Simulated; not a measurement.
Task: CoPt (L1₀ or tetragonal B2, P4/mmm) is relaxed with plane-wave PAW r²SCAN. What lattice parameters of the conventional cell result?

Result: a = 2.676 Å, c = 3.730 Å.

Measured, for comparison: c (Å) 3.707 [temperature not stated; as given in S Karoui, H Amara, B Legrand et al., Journal of Physics Condensed Matter (2013), arXiv:1204.5845] against 3.730. The calculation is for a static lattice.

The cell was relaxed with r²SCAN under the symmetry of its start. Magnetic state: ferromagnetic, chosen from 5 collinear starts compared on coarse meshes (ties went to the first, and starts can fall back to one state), not a proven ground state. Textbook magnetic order: ferromagnetic. Other orbital occupations within this spin state were not tried. Axis ratios of metals converge slowly with the k-mesh, so a and c are less sure than the volume. Scalar-relativistic: spin–orbit coupling is off unless named, which matters more the heavier the elements.

Potentials: the earlier of the program's two PAW sets. The files were generated under PBE; for other functionals the program regenerates the frozen cores, and for LDA and PBEsol the local potential too.
